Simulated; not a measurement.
# CH (doublet): wave-function methods side by side at distance C1–H2 = 1.806 Å, cc-pVTZ

Aim: climb from Hartree-Fock through coupled cluster and multireference methods for CH (doublet) at one geometry and basis, and see what each rung misses.

Program: an electronic-structure code, Gaussian basis. Level of theory: cc-pVTZ, core rule «outside noble gas», up to 1 orbitals frozen. These are calculated values, not measurements.

The runs, in order: UHF; CCSD(T) on ROHF; CCSD(T) on UHF; BCCD(T) on ROHF; CISD; CCSDT(Q) on ROHF; CCSDT(Q) on UHF; CASSCF and MRCISD+Q, 3 electrons in 3 orbitals; CASSCF and NEVPT2, 3 electrons in 3 orbitals; CASSCF and MRCISD+Q, 5 electrons in 5 orbitals; CASSCF and MRCISD+Q(relaxed), 5 electrons in 5 orbitals; CASSCF and NEVPT2, 5 electrons in 5 orbitals; Full CI.

16 further runs of the same task are left out: 1 for a known fault of the program, 10 that didn't finish, 5 set aside as unsound or not needed.

**1. The geometry**

The geometry derives from a PBE0/def2-TZVP stationary point (not a proven minimum). One bond is set to the value named and the two fragments are kept rigid.

2 atoms, charge 0, spin multiplicity 2.

Atoms are counted from 1 here; the program's logs count them from 0.

No contacts short enough for the rule that draws bonds.

In the tables R marks a restricted open-shell determinant and U an unrestricted one; 'pair' is the active space of 3 electrons in 3 orbitals; 'valence' is the active space of 5 electrons in 5 orbitals; energies count from the table's Hartree-Fock row.

**2. UHF**

Contents of in.yaml:

```yaml
crystal:
  periodic: [false, false, false]
  atoms:
    - {symbol: C, position_ang: [0.000000, 0.000000, 0.000000]}
    - {symbol: H, position_ang: [0.000000, 0.000000, 1.806000]}
basis:
  gaussian: {orbitals: cc-pVTZ}
magnetization: {spin_polarized: true, initial_magnetization: 1}
hamiltonian: {xc: hf}
output: {orbitals: {seedname: orbitals}}
```

Run with:

```bash
$ dft run in.yaml --threads 1 --pin off --events-out ev --progress --plain --max-ram 2393MiB
```

The program printed:

```text
Functional definition: HF
  name "HF"
  cite "Fock, Z. Phys. 61, 126 (1930) doi:10.1007/BF01340294"
  parent pbe
  exchange = exact_x
  correlation = 0
277 factors; their error is unknown
mean field evaluation 1: about -1038.2175 eV, gradient 8.8e0 eV
mean field evaluation 2: about -1038.9358 eV, gradient 3.9e0 eV
mean field evaluation 4: about -1039.0792 eV, gradient 8.7e-1 eV
mean field evaluation 8: about -1039.0169 eV, gradient 6.9e-2 eV
mean field evaluation 16: about -1039.5786 eV, gradient 1.2e-5 eV
mean field evaluation 32: about -1039.5786 eV, gradient 2.2e-6 eV
mean field evaluation 64: about -1035.3471 eV, gradient 1.6e1 eV
mean field evaluation 96: about -1039.0168 eV, gradient 2.0e-1 eV
mean field evaluation 128: about -1039.0197 eV, gradient 1.8e-4 eV
mean field -1039.57861777 eV, -38.2038095512 hartree, gradient 4.8e-6 eV, S^2 1.318999; 8 other end points of the search recorded, 0 dependent functions left out
reference -1039.57861777 eV, -38.2038095512 hartree; 4, 3 occupied and 40, 41 virtual orbitals, 277 factors
Total energy: -1039.57861777 eV, -38.2038095512 hartree
```

Wall time 0.33 s (1 thread of Arm Neoverse V1, shared host).

From the report: ⟨S²⟩ of the determinant 1.319 (pure doublet: 0.75). The determinant is far from a pure spin state, so its energy mixes those of several spin states (harmless only where they are near-degenerate, as at dissociation).

**3. CCSD(T) on ROHF**

Contents of in.yaml:

```yaml
crystal:
  periodic: [false, false, false]
  atoms:
    - {symbol: C, position_ang: [0.000000, 0.000000, 0.000000]}
    - {symbol: H, position_ang: [0.000000, 0.000000, 1.806000]}
basis:
  gaussian: {orbitals: cc-pVTZ}
magnetization: {spin_polarized: false, initial_magnetization: 1}
correlation: {method: ccsd_t, electrons: outside_noble_gas}
output: {forces: true}
```

The command is unchanged.

The program printed, cut to the lines that bear on the results:

```text
Functional definition: HF
  name "HF"
  cite "Fock, Z. Phys. 61, 126 (1930) doi:10.1007/BF01340294"
  parent pbe
[...]
246 factors; integrals over basis functions are off by at most 1.2e-3 eV
[...]
mean field -1038.90739005 eV, -38.1791423875 hartree, gradient 1.7e-6 eV, S^2 0.750000; 6 other end points of the search recorded, 0 dependent functions left out
[...]
determinant -1038.90739005 eV, -38.1791423875 hartree, with singles and doubles -1043.08131513 eV, -38.3325313050 hartree
determinant -1036.75957613 eV, -38.1002116818 hartree, with singles and doubles -1040.26755522 eV, -38.2291275356 hartree
determinant -1036.10990364 eV, -38.0763366584 hartree, with singles and doubles -1039.70750922 eV, -38.2085462248 hartree
determinant -1038.80778565 eV, -38.1754819935 hartree, with singles and doubles -1043.08447644 eV, -38.3326474812 hartree
[...]
determinant -1038.90739005 eV, -38.1791423875 hartree, with singles and doubles -1042.98336921 eV, -38.3289318589 hartree
unrestricted determinant -1039.57863510 eV, -38.2038101884 hartree, S^2 1.3190
1 core orbitals not correlated: weight in the atoms' cores, before any rotation towards them, 1.000 or more for the frozen orbitals, at most 0.000 for the correlated occupied ones
reference -1038.90739005 eV, -38.1791423875 hartree; 3, 2 occupied and 40, 41 virtual orbitals, 246 factors
second order -3.04160485 eV of doubles, -0.08275530 eV of singles
cycle   1  -4.07598151 eV  change   -2.3e-6 eV  update   2.9e-6
[...]
cycle   3  -4.07598667 eV  change   -7.7e-7 eV  update   8.5e-7
perturbative correction -0.15929181 eV, -0.0058538662 hartree
[...]
Total energy: -1043.14266854 eV, -38.3347860012 hartree
Atom 0 at     0.000000     0.000000     0.000000 Å, force     0.000000    -0.000000     3.038696 eV/Å
Atom 1 at     0.000000     0.000000     1.806000 Å, force     0.000000     0.000000    -3.038696 eV/Å
Dipole moment:     0.000000    -0.000000     0.009934 e Å
```

It took 2.3 s on 1 thread of Arm Neoverse V1, shared host.

From the report: correlation -4.2353 eV; T1 0.037; largest double amplitude 0.20.

**4. CCSD(T) on UHF**

Edit in.yaml of step 3 so:

```diff
@@ -7,3 +7,3 @@
   gaussian: {orbitals: cc-pVTZ}
-magnetization: {spin_polarized: false, initial_magnetization: 1}
+magnetization: {spin_polarized: true, initial_magnetization: 1}
 correlation: {method: ccsd_t, electrons: outside_noble_gas}
```

Launched as before.

The program printed, cut to the lines that bear on the results:

```text
Functional definition: HF
  name "HF"
  cite "Fock, Z. Phys. 61, 126 (1930) doi:10.1007/BF01340294"
  parent pbe
[...]
246 factors; integrals over basis functions are off by at most 1.2e-3 eV
[...]
mean field -1039.57863510 eV, -38.2038101884 hartree, gradient 3.1e-6 eV, S^2 1.319000; 21 other end points of the search recorded, 0 dependent functions left out
determinant -1039.57863510 eV, -38.2038101884 hartree, with singles and doubles -1043.00148663 eV, -38.3295976620 hartree
determinant -1039.21664786 eV, -38.1905074027 hartree, with singles and doubles -1042.96440927 eV, -38.3282350938 hartree
determinant -1039.14277219 eV, -38.1877925216 hartree, with singles and doubles -1041.72425375 eV, -38.2826602193 hartree
determinant -1038.66081745 eV, -38.1700810118 hartree, with singles and doubles -1041.46004622 eV, -38.2729507715 hartree
[...]
determinant -1039.01975251 eV, -38.1832716317 hartree, with singles and doubles -1043.07371342 eV, -38.3322519476 hartree
1 core orbitals not correlated: weight in the atoms' cores, before any rotation towards them, 1.000 or more for the frozen orbitals, at most 0.000 for the correlated occupied ones
reference -1039.57863510 eV, -38.2038101884 hartree; 3, 2 occupied and 40, 41 virtual orbitals, 246 factors
second order -2.24806503 eV of doubles, -0.00000000 eV of singles
cycle   1  -3.38730188 eV  change   -1.8e-6 eV  update   2.8e-6
[...]
cycle   8  -3.38731082 eV  change   -9.1e-8 eV  update   3.5e-8
perturbative correction -0.15390030 eV, -0.0056557316 hartree
[...]
Total energy: -1043.11984623 eV, -38.3339472968 hartree
Atom 0 at     0.000000     0.000000     0.000000 Å, force     0.000000     0.000000     3.149905 eV/Å
Atom 1 at     0.000000     0.000000     1.806000 Å, force    -0.000000    -0.000000    -3.149905 eV/Å
Dipole moment:     0.000000    -0.000000     0.011905 e Å
```

Wall time 3.2 s (1 thread of Arm Neoverse V1, shared host).

From the report: ⟨S²⟩ of the determinant 1.319 (pure doublet: 0.75); correlation -3.5412 eV; T1 0.103; largest double amplitude 0.20. The determinant is far from a pure spin state, so its energy mixes those of several spin states (harmless only where they are near-degenerate, as at dissociation).

**5. BCCD(T) on ROHF**

Contents of in.yaml:

```yaml
crystal:
  periodic: [false, false, false]
  atoms:
    - {symbol: C, position_ang: [0.000000, 0.000000, 0.000000]}
    - {symbol: H, position_ang: [0.000000, 0.000000, 1.806000]}
basis:
  gaussian: {orbitals: cc-pVTZ}
magnetization: {spin_polarized: false, initial_magnetization: 1}
correlation: {method: bccd_t, electrons: outside_noble_gas}
```

Same command.

The program printed, cut to the lines that bear on the results:

```text
Functional definition: HF
  name "HF"
  cite "Fock, Z. Phys. 61, 126 (1930) doi:10.1007/BF01340294"
  parent pbe
[...]
246 factors; integrals over basis functions are off by at most 1.2e-3 eV
[...]
mean field -1038.90739005 eV, -38.1791423875 hartree, gradient 1.7e-6 eV, S^2 0.750000; 6 other end points of the search recorded, 0 dependent functions left out
[...]
determinant -1038.90739005 eV, -38.1791423875 hartree, with singles and doubles -1043.08131513 eV, -38.3325313050 hartree
determinant -1036.75957613 eV, -38.1002116818 hartree, with singles and doubles -1040.26755522 eV, -38.2291275356 hartree
determinant -1036.10990364 eV, -38.0763366584 hartree, with singles and doubles -1039.70750922 eV, -38.2085462248 hartree
determinant -1038.80778565 eV, -38.1754819935 hartree, with singles and doubles -1043.08447644 eV, -38.3326474812 hartree
determinant -1038.80778565 eV, -38.1754819935 hartree, with singles and doubles -1042.97936365 eV, -38.3287846572 hartree
determinant -1038.90739005 eV, -38.1791423875 hartree, with singles and doubles -1042.98336921 eV, -38.3289318589 hartree
unrestricted determinant -1039.57863510 eV, -38.2038101884 hartree, S^2 1.3190
1 core orbitals not correlated: weight in the atoms' cores, before any rotation towards them, 1.000 or more for the frozen orbitals, at most 0.000 for the correlated occupied ones
reference -1038.90739005 eV, -38.1791423875 hartree; 3, 2 occupied and 40, 41 virtual orbitals, 246 factors
second order -3.04160485 eV of doubles, -0.08275530 eV of singles
cycle   1  -4.07740981 eV  change   -1.4e-3 eV  update   1.3e-2
[...]
cycle  12  -4.07190371 eV  change   -1.2e-6 eV  update   3.1e-6
perturbative correction -0.16064224 eV, -0.0059034935 hartree
Total energy: -1043.13993600 eV, -38.3346855824 hartree
```

Run time: 2 s. Hardware: 1 thread of Arm Neoverse V1, shared host.

From the report: correlation -4.2325 eV; largest double amplitude 0.20.

**6. CISD**

Edit in.yaml of step 5 so:

```diff
@@ -8,2 +8,2 @@
 magnetization: {spin_polarized: false, initial_magnetization: 1}
-correlation: {method: bccd_t, electrons: outside_noble_gas}
+correlation: {active_space: {ras: {orbitals: [2, 1, 40], electrons: 5, max_holes: 2, max_particles: 2}, fixed_orbitals: true}}
```

The command is unchanged.

The program printed:

```text
Functional definition: HF
  name "HF"
  cite "Fock, Z. Phys. 61, 126 (1930) doi:10.1007/BF01340294"
  parent pbe
  exchange = exact_x
  correlation = 0
246 factors; integrals over basis functions are off by at most 1.2e-3 eV
mean field evaluation 1: about -1038.0727 eV, gradient 1.0e1 eV
mean field evaluation 2: about -1038.0730 eV, gradient 1.0e1 eV
mean field evaluation 4: about -1038.8945 eV, gradient 1.5e0 eV
mean field evaluation 8: about -1038.9074 eV, gradient 3.9e-4 eV
mean field evaluation 16: about -1038.9074 eV, gradient 1.3e-6 eV
mean field evaluation 32: about -1036.2339 eV, gradient 1.1e0 eV
mean field -1038.90739005 eV, -38.1791423875 hartree, gradient 1.7e-6 eV, S^2 0.750000; 5 other end points of the search recorded, 0 dependent functions left out
reference -1038.90739005 eV, -38.1791423875 hartree; 4, 3 occupied and 40, 41 virtual orbitals, 246 factors
state -1042.82485899 eV, -38.3231067157 hartree
Total energy: -1042.82485899 eV, -38.3231067157 hartree
```

Wall time 0.75 s (1 thread of Arm Neoverse V1, shared host).

From the report: 5,083 determinants.

**7. CCSDT(Q) on ROHF**

Edit in.yaml of step 6 so:

```diff
@@ -8,2 +8,2 @@
 magnetization: {spin_polarized: false, initial_magnetization: 1}
-correlation: {active_space: {ras: {orbitals: [2, 1, 40], electrons: 5, max_holes: 2, max_particles: 2}, fixed_orbitals: true}}
+correlation: {method: ccsdt_q, electrons: outside_noble_gas}
```

Launched as before.

The program printed, cut to the lines that bear on the results:

```text
Functional definition: HF
  name "HF"
  cite "Fock, Z. Phys. 61, 126 (1930) doi:10.1007/BF01340294"
  parent pbe
[...]
479 factors; integrals over basis functions are off by at most 2.1e-7 eV
[...]
mean field -1038.90739240 eV, -38.1791424739 hartree, gradient 1.7e-6 eV, S^2 0.750000; 6 other end points of the search recorded, 0 dependent functions left out
[...]
determinant -1038.90739240 eV, -38.1791424739 hartree, with singles and doubles -1043.08133508 eV, -38.3325320384 hartree
determinant -1036.75958899 eV, -38.1002121544 hartree, with singles and doubles -1040.26758230 eV, -38.2291285310 hartree
determinant -1036.10991796 eV, -38.0763371844 hartree, with singles and doubles -1039.70753262 eV, -38.2085470847 hartree
determinant -1038.80778805 eV, -38.1754820816 hartree, with singles and doubles -1043.08449480 eV, -38.3326481559 hartree
determinant -1038.80778805 eV, -38.1754820816 hartree, with singles and doubles -1042.97936849 eV, -38.3287848351 hartree
determinant -1038.90739240 eV, -38.1791424739 hartree, with singles and doubles -1042.98337578 eV, -38.3289321003 hartree
unrestricted determinant -1039.57863768 eV, -38.2038102831 hartree, S^2 1.3190
1 core orbitals not correlated: weight in the atoms' cores, before any rotation towards them, 1.000 or more for the frozen orbitals, at most 0.000 for the correlated occupied ones
reference -1038.90739240 eV, -38.1791424739 hartree; 3, 2 occupied and 40, 41 virtual orbitals, 479 factors
second order -3.04162703 eV of doubles, -0.08275500 eV of singles
cycle   1  -3.65586651 eV  change   -5.3e-1 eV  update   8.5e-2
[...]
cycle  20  -4.26451541 eV  change    6.9e-8 eV  update   1.6e-7
perturbative correction -0.00520873 eV, -0.0001914172 hartree
Total energy: -1043.17711654 eV, -38.3360519419 hartree
```

Wall time 13 s (1 thread of Arm Neoverse V1, shared host).

From the report: correlation -4.2697 eV; T1 0.035; largest double amplitude 0.22.

**8. CCSDT(Q) on UHF**

Edit in.yaml of step 7 so:

```diff
@@ -7,3 +7,3 @@
   gaussian: {orbitals: cc-pVTZ}
-magnetization: {spin_polarized: false, initial_magnetization: 1}
+magnetization: {spin_polarized: true, initial_magnetization: 1}
 correlation: {method: ccsdt_q, electrons: outside_noble_gas}
```

Launched as before.

The program printed, cut to the lines that bear on the results:

```text
Functional definition: HF
  name "HF"
  cite "Fock, Z. Phys. 61, 126 (1930) doi:10.1007/BF01340294"
  parent pbe
[...]
479 factors; integrals over basis functions are off by at most 2.1e-7 eV
[...]
mean field -1039.57863768 eV, -38.2038102831 hartree, gradient 9.5e-7 eV, S^2 1.319000; 21 other end points of the search recorded, 0 dependent functions left out
determinant -1039.57863768 eV, -38.2038102831 hartree, with singles and doubles -1043.00149853 eV, -38.3295980992 hartree
determinant -1039.21665953 eV, -38.1905078312 hartree, with singles and doubles -1042.96443243 eV, -38.3282359450 hartree
determinant -1039.14277525 eV, -38.1877926341 hartree, with singles and doubles -1041.72426607 eV, -38.2826606719 hartree
determinant -1038.66082901 eV, -38.1700814364 hartree, with singles and doubles -1041.46006897 eV, -38.2729516075 hartree
[...]
determinant -1036.19722769 eV, -38.0795457578 hartree, with singles and doubles -1039.73716543 eV, -38.2096360704 hartree
determinant -1039.57863768 eV, -38.2038102831 hartree, with singles and doubles -1042.96594119 eV, -38.3282913910 hartree
determinant -1039.21665953 eV, -38.1905078312 hartree, with singles and doubles -1042.92614083 eV, -38.3268287548 hartree
determinant -1039.01975567 eV, -38.1832717481 hartree, with singles and doubles -1043.07374349 eV, -38.3322530524 hartree
1 core orbitals not correlated: weight in the atoms' cores, before any rotation towards them, 1.000 or more for the frozen orbitals, at most 0.000 for the correlated occupied ones
reference -1039.57863768 eV, -38.2038102831 hartree; 3, 2 occupied and 40, 41 virtual orbitals, 479 factors
second order -2.24807610 eV of doubles, -0.00000000 eV of singles
cycle   1  -2.69155906 eV  change   -4.4e-1 eV  update   7.2e-2
[...]
cycle  25  -3.59353426 eV  change   -3.0e-7 eV  update   1.1e-7
perturbative correction -0.00633114 eV, -0.0002326652 hartree
Total energy: -1043.17850309 eV, -38.3361028967 hartree
```

Wall time 13 s (1 thread of Arm Neoverse V1, shared host).

From the report: ⟨S²⟩ of the determinant 1.319 (pure doublet: 0.75); correlation -3.5999 eV; T1 0.117; largest double amplitude 0.24. The determinant is far from a pure spin state, so its energy mixes those of several spin states (harmless only where they are near-degenerate, as at dissociation).

**9. CASSCF and MRCISD+Q, 3 electrons in 3 orbitals**

Contents of in.yaml:

```yaml
crystal:
  periodic: [false, false, false]
  atoms:
    - {symbol: C, position_ang: [0.000000, 0.000000, 0.000000]}
    - {symbol: H, position_ang: [0.000000, 0.000000, 1.806000]}
basis:
  gaussian: {orbitals: cc-pVTZ}
magnetization: {spin_polarized: false, initial_magnetization: 1}
correlation: {method: fic_mrcisd_q, electrons: outside_noble_gas, active_space: {window: {electrons: 3, orbitals: 3}}}
```

Same command.

The program printed, cut to the lines that bear on the results:

```text
Functional definition: HF
  name "HF"
  cite "Fock, Z. Phys. 61, 126 (1930) doi:10.1007/BF01340294"
  parent pbe
[...]
246 factors; integrals over basis functions are off by at most 1.2e-3 eV
[...]
mean field -1038.90739005 eV, -38.1791423875 hartree, gradient 1.7e-6 eV, S^2 0.750000; 5 other end points of the search recorded, 0 dependent functions left out
reference -1038.90739005 eV, -38.1791423875 hartree; 4, 3 occupied and 40, 41 virtual orbitals, 246 factors
state -1040.27924869 eV, -38.2295572627 hartree
contracted CI cycle   1: correlation 0.00000000 eV, 0.0000000000 hartree, residual 1.42e1 eV
contracted CI cycle   2: correlation -2.62527511 eV, -0.0964770808 hartree, residual 2.70e0 eV
contracted CI cycle   3: correlation -2.74345993 eV, -0.1008202927 hartree, residual 9.06e-1 eV
contracted CI cycle   4: correlation -2.75812225 eV, -0.1013591231 hartree, residual 3.38e-1 eV
[...]
contracted CI cycle   9: correlation -3.39953082 eV, -0.1249304532 hartree, residual 5.90e-3 eV
contracted CI cycle  10: correlation -3.39953141 eV, -0.1249304752 hartree, residual 2.25e-3 eV
contracted CI cycle  11: correlation -3.39953152 eV, -0.1249304790 hartree, residual 1.02e-3 eV
contracted CI cycle  12: correlation -3.39953153 eV, -0.1249304796 hartree, residual 3.42e-4 eV
contracted CI cycle  13: correlation -3.39953154 eV, -0.1249304797 hartree, residual 1.21e-4 eV
state -1039.50058267 eV, -38.2009418143 hartree; corrected -1043.26876011 eV, -38.3394197812 hartree
state -1039.50058267 eV, -38.2009418143 hartree; corrected -1043.26876011 eV, -38.3394197812 hartree
the orbitals are reached from a further start. From the first start the search ends at -1040.27924647 eV, -38.2295571813 hartree
WARN: the results are in doubt because another end's mean lies 0.779 eV lower, and its corrected mean 0.065 eV higher
Total energy: -1043.26876011 eV, -38.3394197812 hartree
In doubt: another end's mean lies 0.779 eV lower, and its corrected mean 0.065 eV higher
```

It took 0.99 s on 1 thread of Arm Neoverse V1, shared host.

From the report: 2 determinants; active occupations 1.94, 1.00, 0.06. The program marks this result as in doubt; its last lines say why.

**10. CASSCF and NEVPT2, 3 electrons in 3 orbitals**

Edit in.yaml of step 9 so:

```diff
@@ -8,2 +8,2 @@
 magnetization: {spin_polarized: false, initial_magnetization: 1}
-correlation: {method: fic_mrcisd_q, electrons: outside_noble_gas, active_space: {window: {electrons: 3, orbitals: 3}}}
+correlation: {method: sc_nevpt2, electrons: outside_noble_gas, active_space: {window: {electrons: 3, orbitals: 3}}}
```

Launched as before.

The program printed, cut to the lines that bear on the results:

```text
Functional definition: HF
  name "HF"
  cite "Fock, Z. Phys. 61, 126 (1930) doi:10.1007/BF01340294"
  parent pbe
[...]
246 factors; integrals over basis functions are off by at most 1.2e-3 eV
[...]
mean field -1038.90739005 eV, -38.1791423875 hartree, gradient 1.7e-6 eV, S^2 0.750000; 5 other end points of the search recorded, 0 dependent functions left out
reference -1038.90739005 eV, -38.1791423875 hartree; 4, 3 occupied and 40, 41 virtual orbitals, 246 factors
state -1040.27924869 eV, -38.2295572627 hartree
state -1040.27924869 eV, -38.2295572627 hartree; corrected -1042.50012034 eV, -38.3111727904 hartree
state -1039.50058267 eV, -38.2009418143 hartree
state -1039.50058267 eV, -38.2009418143 hartree; corrected -1042.11831115 eV, -38.2971415617 hartree
state -1040.27924869 eV, -38.2295572627 hartree; corrected -1042.50012034 eV, -38.3111727904 hartree
Total energy: -1042.50012034 eV, -38.3111727904 hartree
```

Run time: 0.42 s. Hardware: 1 thread of Arm Neoverse V1, shared host.

From the report: 5 determinants; active occupations 1.82, 1.00, 0.18.

[end of part 1 of 2]
